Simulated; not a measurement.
Wurtzite BeO was calculated with PBEsol-D3(BJ) (PAW).

Run with plane-wave cutoff 520 eV, 18×18×8 k mesh (along the axes of the cell as run), Fermi–Dirac smearing 0.01 eV, scalar-relativistic PAW data made under PBE.

Shape and atoms are relaxed at each volume.

The direct gap at Γ against volume; x = 100 ln(V/6.749 Å³). One gap is withheld.

```
V (Å³/atom)      x  gap (eV)
-----------  -----  --------
6.479        -4.08         ?
6.614        -2.02     7.902
6.749         0.00     7.687
6.884         1.98     7.481
7.019         3.92     7.281
```

Fit a straight line to the rows shown, give the volume deformation potential and predict the withheld gap.

Means of the 4 rows: x̄ = 0.970, ȳ = 7.5877 eV. Σ(x − x̄)(y − ȳ) = -2.0486 and Σ(x − x̄)² = 19.604, so the slope is -0.1045 eV per unit of x, and dE_g/d ln V = -10.4 eV. At x = -4.08: 7.5877 + (-0.1045) × (-4.08 − (0.970)) = 8.115 eV. The run gives 8.128 eV, 0.013 eV above the line, as the curve bends the same way over all rows.

Measured, for comparison: band gap 11.29 eV (zero-point renormalisation of 699 meV (computed, non-adiabatic AHC, without the lattice-expansion part) added back here; inputs from Miglio et al. (2020), arXiv:2011.12765). Computed (rounded) less measured: band gap -3.60 eV.

Note: the bulk modulus comes from volumes at which shape and atoms were relaxed.
